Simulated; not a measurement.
Lattice parameter a of some phosphides, arsenides and antimonides

Method: PBEsol (plane waves, PAW). References are measured values corrected to a static lattice or taken at low temperature (these still hold zero-point motion).

Values in Å.

```tsv
solid	reference	PBEsol	error (%)
zinc-blende BP	4.525	4.520	-0.11
zinc-blende InAs	6.047	6.087	+0.66
zinc-blende AlAs	5.649	5.675	+0.46
zinc-blende AlP	5.451	5.470	+0.35
zinc-blende GaAs	5.64	5.659	+0.34
zinc-blende GaP	5.439	5.438	-0.02
zinc-blende InP	5.858	5.878	+0.34
zinc-blende InSb	6.468	6.519	+0.79
```

Over these 8 solids the mean error is +0.35 %, the mean absolute error 0.38 % (median 0.34 %), and the worst case zinc-blende InSb at +0.79 %; the value is too high in 6 of 8 cases.

All these references are brought to a static lattice.

Spin–orbit coupling is left out, also for the solids with elements from indium on (zinc-blende InAs, zinc-blende InP, zinc-blende InSb); its size isn't shown.

Differences are worked out from the printed values.

Caveats: the gap of the solid is closed in this run (zinc-blende InAs, zinc-blende InSb). The program's density-functional and Hartree–Fock values are scalar-relativistic unless marked +SOC, with PAW data made under PBE.

Not in this set, of the phosphides, arsenides and antimonides with a reference value in our tables and a result at some level: 14 for a reference at room or unstated temperature (zinc-blende BAs, chalcopyrite CdGeAs2, zinc-blende GaSb, anti-La2O3-type Mg3Sb2, NiAs-type MnAs and 9 more). These can be a level's worst cases. At least 3 more with a reference value are held back for tests. Layered and molecular crystals are counted apart.

References as tabulated in Mejia-Rodriguez and Trickey (2018), arXiv:1807.09216.
